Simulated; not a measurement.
**Band gap of TlInTe₂ (I4/mcm, No. 140) at several levels of theory**

The reference, 0.75 ± 0.05 eV (measured, temperature not stated, midpoint of the printed range, thermal gap, spread of authors; as tabulated in arXiv:0804.1639), is not set against levels without spin–orbit coupling, which matters for this solid.

```csv
level (code),value (eV)
LDA,(withheld)
PBEsol,0.32
r²SCAN,0.69
HSE06,0.89
PBE0,1.46
```

Task: Complete the blanks.

Result: 
- LDA, value (eV): 0.28

Computed values are for a static lattice. Levels without +SOC have no spin–orbit coupling; where heavier elements are present it shifts gaps, mostly down, and can invert bands.  Values are at the measured cell. Cutoffs and k meshes differ between the levels. The program's density-functional and Hartree–Fock values are scalar-relativistic unless marked +SOC, with PAW data made under PBE.
